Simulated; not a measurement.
According to the unnamed program at the r²SCAN level (PAW), Co₂Si in the orthorhombic phase (Pnma; Co on 4c, Co on 4c, Si on 4c) relaxes to a = 4.854 Å, b = 3.704 Å, c = 6.966 Å. Its formation energy from the elements is -0.32 eV/atom, with no fitted shifts.

Electronic character: metallic (no gap). The magnetic state found is ferromagnetic. The net moment is 0.51 μB per atom.

Measured, for comparison: ΔH_f (eV/atom) -0.39 [room temperature; 298 K; as given in Amanda Wang, Ryan Kingsbury, Matthew McDermott et al., Scientific Reports (2021), doi:10.1038/s41598-021-94550-5] against -0.32. The calculation is for a static lattice.

The r²SCAN relaxation kept the symmetry of its start. Spin order of the final state: ferromagnetic, chosen from 3 collinear starts compared on coarse meshes (ties went to the first, and starts can fall back to one state), not a proven ground state. Other orbital occupations within this spin state were not tried. For itinerant 3d metals, meta-GGAs of the SCAN family and hybrids are commonly reported to give too large moments. The references are the lowest solids computed at this level, not always the standard phases.

Potentials: the later of the program's two PAW sets.
